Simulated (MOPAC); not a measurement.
Input for MOPAC: AM1 on SO, 2S+1 = 3, a spin state set in the input, which need not be the lowest, a point of a bond scan (R = 1.568 Å).

```
AM1 1SCF PRECISE CHARGE=0 UHF MS=1 THREADS=1
OS

O      0.00000000 1     0.00000000 1     0.00000000 1
S      0.00000000 1     0.00000000 1     1.56814800 1
```

It printed:

```
*******************************************************************************
 **                                                                           **
 **                              MOPAC v23.2.5                                **
 **                                                                           **
 *******************************************************************************
 ** MOPAC's Digital Object Identifier: https://doi.org/10.5281/zenodo.6511958 **
 **                                                                           **
 ** Please cite the open-source release paper for use of this MOPAC version:  **
 ** J. E. Moussa and J. J. P. Stewart (2026)                                  **
 ** MOPAC: An open-source semiempirical molecular orbital program             **
 ** J. Open Source Softw., 11(119), 8025, https://doi.org/10.21105/joss.08025 **
 *******************************************************************************

                              AM1 CALCULATION RESULTS

 *******************************************************************************
 *  AM1        - The AM1 Hamiltonian to be used
 *  UHF        - UNRESTRICTED HARTREE-FOCK CALCULATION
 *
 *
 *
 *                 CHARGE ON SYSTEM = 0
 *
 *
 *
 *  MS=        - IN MECI, MAGNETIC COMPONENT OF SPIN =  1.0
 *  PRECISE    - TIGHTER CRITERIA TO BE USED
 *  1SCF       - DO 1 SCF AND THEN STOP
 *  THREADS=1  - MULTI-THREADING NOT USED
 *  T=         - A TIME OF 172800.0 SECONDS REQUESTED
 *  DUMP=N     - RESTART FILE WRITTEN EVERY 7200.0 SECONDS REQUESTED
 *******************************************************************************
AM1 1SCF PRECISE CHARGE=0 UHF MS=1 THREADS=1
 OS

   ATOM   CHEMICAL          X               Y               Z
  NUMBER   SYMBOL      (ANGSTROMS)     (ANGSTROMS)     (ANGSTROMS)

     1       O          0.00000000  *   0.00000000  *   0.00000000  *
     2       S          0.00000000  *   0.00000000  *   1.56814800  *



          CARTESIAN COORDINATES

    NO.       ATOM           X           Y           Z

     1         O          0.0000      0.0000      0.0000
     2         S          0.0000      0.0000      1.5681

  O: (AM1): M.J.S. DEWAR ET AL, J. AM. CHEM. SOC. 107 3902-3909 (1985)
  S: (AM1): M.J.S. DEWAR, Y-C YUAN, INORGANIC CHEMISTRY, 29, 3881:3890,  (1990)

           Empirical Formula: O S  =     2 atoms



      MOLECULAR POINT GROUP   :   C*v


          UHF CALCULATION, NO. OF ALPHA ELECTRONS =    7
                           NO. OF BETA  ELECTRONS =    5

 -------------------------------------------------------------------------------
 AM1 1SCF PRECISE CHARGE=0 UHF MS=1 THREADS=1
 OS



     1SCF WAS SPECIFIED, SO BFGS WAS NOT USED
     SCF FIELD WAS ACHIEVED


                              AM1 CALCULATION
                                                       MOPAC v23.2.5 Linux




          FINAL HEAT OF FORMATION =         -7.33803 KCAL/MOL =     -30.70234 KJ/MOL


          COSMO AREA              =         68.12 SQUARE ANGSTROMS
          COSMO VOLUME            =         51.08 CUBIC ANGSTROMS

          IONIZATION POTENTIAL    =         10.718232 EV
          ALPHA SOMO LUMO (EV)    =        -10.718  0.939
          BETA  SOMO LUMO (EV)    =        -12.347 -0.871
          NO. OF ALPHA ELECTRONS  =          7
          NO. OF BETA  ELECTRONS  =          5
          MOLECULAR WEIGHT        =         48.0594         POINT GROUP:  C*v

          MOLECULAR DIMENSIONS (Angstroms)

            Atom       Atom       Distance
            S     2    O     1     1.56815
            S     2    O     1     0.00000
            O     1    S     2     0.00000


          SCF CALCULATIONS        =          1





   ATOM   CHEMICAL          X               Y               Z
  NUMBER   SYMBOL      (ANGSTROMS)     (ANGSTROMS)     (ANGSTROMS)

     1       O          0.00000000  *   0.00000000  *   0.00000000  *
     2       S          0.00000000  *   0.00000000  *   1.56814800  *

                             CARTESIAN COORDINATES

   1    O        0.000000000     0.000000000     0.000000000
   2    S        0.000000000     0.000000000     1.568148000


           Empirical Formula: O S  =     2 atoms



      MOLECULAR POINT GROUP   :   C*v


          ALPHA EIGENVALUES
 -36.15819 -19.73928 -15.64612 -15.64612 -14.33740 -10.71823 -10.71823   0.93926


           BETA EIGENVALUES
 -34.19917 -17.56467 -12.86577 -12.86577 -12.34679  -0.87118  -0.87118   2.39391


              NET ATOMIC CHARGES AND DIPOLE CONTRIBUTIONS

  ATOM NO.   TYPE          CHARGE      No. of ELECS.   s-Pop       p-Pop
    1          O          -0.413710        6.4137     1.94914     4.46457
    2          S           0.413710        5.5863     1.88647     3.69982
 DIPOLE           X         Y         Z       TOTAL
 POINT-CHG.     0.000     0.000     3.116     3.116
 HYBRID        -0.000     0.000    -0.975     0.975
 SUM           -0.000     0.000     2.141     2.141


          ATOMIC ORBITAL ELECTRON POPULATIONS

     Atom    s        px        py        pz
    1  O   1.94914   1.67223   1.67223   1.12010
    2  S   1.88647   1.32777   1.32777   1.04429


                    (SZ)    =    1.000000
                    (S**2)  =    2.011693


          ATOMIC ORBITAL SPIN POPULATIONS

    Atom   Total    s     px     py     pz
         Atomic
    1  O  0.5727  0.013  0.328  0.328 -0.096
    2  S  1.4273  0.026  0.672  0.672  0.057

 **********************
 *                    *
 * JOB ENDED NORMALLY *
 *                    *
 **********************




 == MOPAC DONE ==
```

The run finished.

Cost: around 0.04 core-seconds (rough).
